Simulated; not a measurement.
# CH2N (quartet): one geometry, many settings at angle C2–N1–H3 = 89.0°, part 2 of 2

Gaussian basis; the settings change from run to run. The steps go on from the part before.

## (7) MP2 on ROHF/cc-pVDZ

File in.yaml:

```yaml
crystal:
  periodic: [false, false, false]
  atoms:
    - {symbol: N, position_ang: [-0.000981, -0.253463, 0.639803]}
    - {symbol: C, position_ang: [0.083703, 0.230036, -0.707348]}
    - {symbol: H, position_ang: [-0.245787, 0.696827, 0.946381]}
    - {symbol: H, position_ang: [-0.737987, 0.084247, -1.408489]}
basis:
  gaussian: {orbitals: cc-pVDZ, fitting: {mean_field: def2-universal-jkfit}}
magnetization: {spin_polarized: false, initial_magnetization: 3}
correlation: {method: mp2, electrons: all}
accuracy: high
```

On the command line:

```bash
$ dft run in.yaml --threads 1 --pin off --events-out ev --progress --plain --max-ram 2393MiB
```

Log:

```text
Functional definition: HF
  name "HF"
  cite "Fock, Z. Phys. 61, 126 (1930) doi:10.1007/BF01340294"
  parent pbe
  exchange = exact_x
  correlation = 0
188 factors; integrals over basis functions are off by at most 2.6e-1 eV
mean field evaluation 1: about -2537.3275 eV, gradient 1.3e1 eV
mean field evaluation 2: about -2538.5799 eV, gradient 4.3e0 eV
mean field evaluation 4: about -2538.7887 eV, gradient 6.0e-1 eV
mean field evaluation 8: about -2538.8012 eV, gradient 3.2e-6 eV
mean field -2538.80119965 eV, -93.2992232260 hartree, gradient 1.9e-8 eV, S^2 3.750000; 0 other end points of the search recorded, 0 dependent functions left out
mean field evaluation 16: about -2538.9844 eV, gradient 2.5e-1 eV
reference -2538.80119965 eV, -93.2992232260 hartree; 9, 6 occupied and 29, 32 virtual orbitals, 188 factors
second order -6.11021325 eV of doubles, -0.12506631 eV of singles
Total energy: -2545.03647921 eV, -93.5283655234 hartree
```

Run time: 0.15 s. Hardware: 1 thread of Arm Neoverse V1, shared host.

## (8) BCCD/6-31G

File in.yaml:

```yaml
crystal:
  periodic: [false, false, false]
  atoms:
    - {symbol: N, position_ang: [-0.000981, -0.253463, 0.639803]}
    - {symbol: C, position_ang: [0.083703, 0.230036, -0.707348]}
    - {symbol: H, position_ang: [-0.245787, 0.696827, 0.946381]}
    - {symbol: H, position_ang: [-0.737987, 0.084247, -1.408489]}
basis:
  gaussian: {orbitals: 6-31G}
magnetization: {spin_polarized: true, initial_magnetization: 3}
hamiltonian: {xc: {name: PBE0}}
correlation: {method: bccd, electrons: outside_noble_gas, diis_vectors: 2}
accuracy: high
output: {forces: true}
```

Same command.

Log:

```text
Functional definition: PBE0
  name "PBE0"
  cite "Adamo & Barone, J. Chem. Phys. 110, 6158 (1999) doi:10.1063/1.478522"
  cite "Perdew, Burke & Ernzerhof, Phys. Rev. Lett. 77, 3865 (1996) doi:10.1103/PhysRevLett.77.3865"
  parent pbe
  parameter a = 0.25
  parameter kappa = 0.804
  parameter beta = 0.06672455060314922
  exchange = (1 - a)*pbe_x(kappa = kappa, mu = beta*pi^2/3) + a*exact_x
  correlation = pbe_c(beta = beta)
544 factors; integrals over basis functions are off by at most 2.8e-9 eV
mean field evaluation 1: about -2547.4876 eV, gradient 1.4e1 eV
mean field evaluation 2: about -2547.4799 eV, gradient 1.4e1 eV
mean field evaluation 4: about -2548.5385 eV, gradient 2.3e0 eV
mean field evaluation 8: about -2548.5677 eV, gradient 5.0e-2 eV
mean field evaluation 16: about -2548.5678 eV, gradient 1.1e-5 eV
mean field -2548.56784147 eV, -93.6581406926 hartree, gradient 5.1e-8 eV, S^2 3.754046; 0 other end points of the search recorded, 0 dependent functions left out
2 core orbitals not correlated: weight in the atoms' cores, before any rotation towards them, 1.000 or more for the frozen orbitals, at most 0.000 for the correlated occupied ones
reference -2537.21852819 eV, -93.2410611224 hartree; 7, 4 occupied and 13, 16 virtual orbitals, 544 factors
second order -3.74240598 eV of doubles, -0.12470960 eV of singles
cycle   1  -4.16896758 eV  change   -3.1e-1 eV  update   5.2e-2
cycle   2  -4.31624397 eV  change   -1.5e-1 eV  update   2.0e-2
cycle   3  -4.37434791 eV  change   -5.8e-2 eV  update   9.3e-3
cycle   4  -4.38225326 eV  change   -7.9e-3 eV  update   3.8e-3
cycle   5  -4.38325323 eV  change   -1.0e-3 eV  update   1.9e-3
cycle   6  -4.38330020 eV  change   -4.7e-5 eV  update   7.7e-4
cycle   7  -4.38270731 eV  change    5.9e-4 eV  update   3.6e-4
cycle   8  -4.38246308 eV  change    2.4e-4 eV  update   2.4e-4
cycle   9  -4.38230909 eV  change    1.5e-4 eV  update   1.7e-4
cycle  10  -4.38224106 eV  change    6.8e-5 eV  update   1.3e-4
cycle  11  -4.38219451 eV  change    4.7e-5 eV  update   8.4e-5
cycle  12  -4.38220946 eV  change   -1.5e-5 eV  update   4.8e-5
cycle  13  -4.38221211 eV  change   -2.6e-6 eV  update   2.7e-5
cycle  14  -4.38222429 eV  change   -1.2e-5 eV  update   1.5e-5
cycle  15  -4.38222740 eV  change   -3.1e-6 eV  update   8.8e-6
cycle  16  -4.38223188 eV  change   -4.5e-6 eV  update   5.7e-6
cycle  17  -4.38223272 eV  change   -8.4e-7 eV  update   4.2e-6
cycle  18  -4.38223383 eV  change   -1.1e-6 eV  update   3.3e-6
cycle  19  -4.38223365 eV  change    1.8e-7 eV  update   2.7e-6
cycle  20  -4.38223395 eV  change   -3.0e-7 eV  update   2.0e-6
cycle  21  -4.38223321 eV  change    7.4e-7 eV  update   1.3e-6
cycle  22  -4.38223315 eV  change    6.2e-8 eV  update   7.5e-7
cycle  23  -4.38223289 eV  change    2.6e-7 eV  update   4.6e-7
cycle  24  -4.38223292 eV  change   -2.1e-8 eV  update   3.0e-7
cycle  25  -4.38223284 eV  change    7.9e-8 eV  update   2.2e-7
cycle  26  -4.38223287 eV  change   -3.5e-8 eV  update   1.7e-7
cycle  27  -4.38223287 eV  change    2.5e-9 eV  update   1.3e-7
cycle  28  -4.38223289 eV  change   -2.5e-8 eV  update   1.1e-7
cycle  29  -4.38223292 eV  change   -2.5e-8 eV  update   8.5e-8
cycle  30  -4.38223294 eV  change   -2.3e-8 eV  update   6.0e-8
cycle  31  -4.38223293 eV  change    9.4e-9 eV  update   4.0e-8
cycle  32  -4.38223291 eV  change    2.0e-8 eV  update   2.8e-8
cycle  33  -4.38223291 eV  change    5.3e-9 eV  update   2.0e-8
cycle  34  -4.38223269 eV  change    2.2e-7 eV  update   6.9e-8
cycle  35  -4.38223262 eV  change    6.4e-8 eV  update   2.4e-8
cycle  36  -4.38223261 eV  change    8.0e-9 eV  update   9.1e-9
cycle  37  -4.38223261 eV  change    4.7e-9 eV  update   4.6e-9
cycle  38  -4.38223261 eV  change   5.2e-10 eV  update   2.4e-9
cycle  39  -4.38223261 eV  change   1.6e-10 eV  update   1.3e-9
the calculation of the forces begins
Total energy: -2541.60076080 eV, -93.4021052004 hartree
Atom 0 at    -0.000981    -0.253463     0.639803 Å, force    -0.129518     0.094907     1.257831 eV/Å
Atom 1 at     0.083703     0.230036    -0.707348 Å, force     0.792949    -0.395966    -3.555718 eV/Å
Atom 2 at    -0.245787     0.696827     0.946381 Å, force    -0.443872     0.290226     2.519478 eV/Å
Atom 3 at    -0.737987     0.084247    -1.408489 Å, force    -0.219559     0.010832    -0.221590 eV/Å
Dipole moment:    -0.137445     0.341520    -0.091458 e Å
```

Run time: 4.4 s. Hardware: 1 thread of Arm Neoverse V1, shared host.

From the report: ⟨S²⟩ of the determinant 3.754 (pure quartet: 3.75); correlation -4.3822 eV; largest double amplitude 0.03.

## (9) NEVPT2(3,5)/cc-pVDZ

File in.yaml:

```yaml
crystal:
  periodic: [false, false, false]
  atoms:
    - {symbol: N, position_ang: [-0.000981, -0.253463, 0.639803]}
    - {symbol: C, position_ang: [0.083703, 0.230036, -0.707348]}
    - {symbol: H, position_ang: [-0.245787, 0.696827, 0.946381]}
    - {symbol: H, position_ang: [-0.737987, 0.084247, -1.408489]}
basis:
  gaussian: {orbitals: cc-pVDZ}
magnetization: {spin_polarized: false, initial_magnetization: 3}
correlation: {method: sc_nevpt2, electrons: outside_noble_gas, active_space: {window: {electrons: 3, orbitals: 5}}}
accuracy: high
```

Same command.

Log:

```text
Functional definition: HF
  name "HF"
  cite "Fock, Z. Phys. 61, 126 (1930) doi:10.1007/BF01340294"
  parent pbe
  exchange = exact_x
  correlation = 0
822 factors; integrals over basis functions are off by at most 3.2e-9 eV
mean field evaluation 1: about -2537.3277 eV, gradient 1.3e1 eV
mean field evaluation 2: about -2537.3289 eV, gradient 1.3e1 eV
mean field evaluation 4: about -2538.7641 eV, gradient 1.4e0 eV
mean field evaluation 8: about -2538.8008 eV, gradient 1.9e-1 eV
mean field -2538.80258141 eV, -93.2992740046 hartree, gradient 2.8e-8 eV, S^2 3.750000; 0 other end points of the search recorded, 0 dependent functions left out
reference -2538.80258141 eV, -93.2992740046 hartree; 9, 6 occupied and 29, 32 virtual orbitals, 822 factors
state -2538.89822263 eV, -93.3027887547 hartree
state -2538.89822263 eV, -93.3027887547 hartree; corrected -2544.92975828 eV, -93.5244436013 hartree
Total energy: -2544.92975828 eV, -93.5244436013 hartree
```

Run time: 1.1 s. Hardware: 1 thread of Arm Neoverse V1, shared host.

From the report: 10 determinants; active occupations 1.00, 1.00, 1.00, 0.00, 0.00.

## (10) BCCD(T) on ROHF/6-31++G**

in.yaml, as its differences from that of step 9:

```diff
@@ -8,5 +8,4 @@
 basis:
-  gaussian: {orbitals: cc-pVDZ}
+  gaussian: {orbitals: "6-31++G**"}
 magnetization: {spin_polarized: false, initial_magnetization: 3}
-correlation: {method: sc_nevpt2, electrons: outside_noble_gas, active_space: {window: {electrons: 3, orbitals: 5}}}
-accuracy: high
+correlation: {method: bccd_t, electrons: valence}
```

The command is unchanged.

Log:

```text
Functional definition: HF
  name "HF"
  cite "Fock, Z. Phys. 61, 126 (1930) doi:10.1007/BF01340294"
  parent pbe
  exchange = exact_x
  correlation = 0
461 factors; integrals over basis functions are off by at most 1.1e-3 eV
mean field evaluation 1: about -2537.0670 eV, gradient 1.5e1 eV
mean field evaluation 2: about -2537.0682 eV, gradient 1.5e1 eV
mean field evaluation 4: about -2538.6748 eV, gradient 2.3e0 eV
mean field evaluation 8: about -2538.7365 eV, gradient 2.0e-1 eV
mean field evaluation 16: about -2537.0686 eV, gradient 1.5e1 eV
mean field evaluation 32: about -2536.2777 eV, gradient 2.2e-1 eV
mean field -2538.73886032 eV, -93.2969322979 hartree, gradient 1.5e-6 eV, S^2 3.750000; 1 other end points of the search recorded, 0 dependent functions left out
mean field evaluation 64: about -2538.9303 eV, gradient 3.6e-4 eV
determinant -2538.73886032 eV, -93.2969322979 hartree, with singles and doubles -2545.79283729 eV, -93.5561611701 hartree
determinant -2536.27858224 eV, -93.2065187460 hartree, with singles and doubles -2543.53679807 eV, -93.4732532580 hartree
2 core orbitals not correlated: weight in the atoms' cores, before any rotation towards them, 1.000 or more for the frozen orbitals, at most 0.000 for the correlated occupied ones
reference -2538.73886032 eV, -93.2969322979 hartree; 7, 4 occupied and 41, 44 virtual orbitals, 461 factors
second order -6.14885676 eV of doubles, -0.12467558 eV of singles
cycle   1  -7.04471904 eV  change   -1.9e-1 eV  update   2.2e-2
cycle   2  -7.05534342 eV  change   -1.1e-2 eV  update   7.1e-3
cycle   3  -7.05688026 eV  change   -1.5e-3 eV  update   3.6e-3
cycle   4  -7.05653433 eV  change    3.5e-4 eV  update   1.6e-3
cycle   5  -7.05689892 eV  change   -3.6e-4 eV  update   1.0e-3
cycle   6  -7.05691055 eV  change   -1.2e-5 eV  update   6.9e-4
cycle   7  -7.05689534 eV  change    1.5e-5 eV  update   4.2e-4
cycle   8  -7.05682695 eV  change    6.8e-5 eV  update   2.3e-4
cycle   9  -7.05678498 eV  change    4.2e-5 eV  update   1.0e-4
cycle  10  -7.05679686 eV  change   -1.2e-5 eV  update   4.4e-5
cycle  11  -7.05680454 eV  change   -7.7e-6 eV  update   1.9e-5
cycle  12  -7.05680554 eV  change   -1.0e-6 eV  update   9.7e-6
perturbative correction -0.18414275 eV, -0.0067671212 hartree
Total energy: -2545.97980861 eV, -93.5630322392 hartree
```

Run time: 2.3 s. Hardware: 1 thread of Arm Neoverse V1, shared host.

From the report: correlation -7.2409 eV; largest double amplitude 0.02.

## (11) All runs side by side

Where basis and cores are those of an earlier UCCSDT(Q)/cc-pVDZ run (-2545.9538 eV), and the state is the same kind, the miss against it is given.

```
                          level         correlated  functions  energy (eV)  from UCCSDT(Q) (meV)    time
CCSD/cc-pVDZ (on PBE0 orbitals)  outside noble gas         38   -2545.7216                 232.2     1 s
            BCCD on UHF/cc-pVDZ  outside noble gas         38   -2545.7511                 202.7   2.6 s
         BCCD(T) on UHF/cc-pVDZ                all         38   -2546.0246                         1.9 s
                   CISD/cc-pVDZ  outside noble gas         38   -2545.3583                 595.5   3.9 s
              CCSD on UHF/6-31G  outside noble gas         22   -2541.6286                        0.36 s
            MP2 on ROHF/cc-pVDZ                all         38   -2545.0365                        0.15 s
  BCCD/6-31G (on PBE0 orbitals)  outside noble gas         22   -2541.6008                         4.4 s
            NEVPT2(3,5)/cc-pVDZ  outside noble gas         38   -2544.9298                1024.1   1.1 s
      BCCD(T) on ROHF/6-31++G**            valence         50   -2545.9798                         2.3 s
```

## (12) What came out

What follows sums up all 2 parts.

| quantity | value |
| --- | --- |
| runs | 9 |
| quickest | MP2 on ROHF/cc-pVDZ, 0.15 s |
| slowest | BCCD/6-31G (on PBE0 orbitals), 4.4 s |

**Reading.** Total energies in different bases, with other cores or another treatment of relativity can't be set against each other. BCCD/6-31G (on PBE0 orbitals) took 29 times as long as MP2 on ROHF/cc-pVDZ; the jobs differ in more than the method. Among the correlated runs with a miss given, it spans +203 to +1024 meV. Cores frozen from Kohn-Sham orbitals shift the total energy.
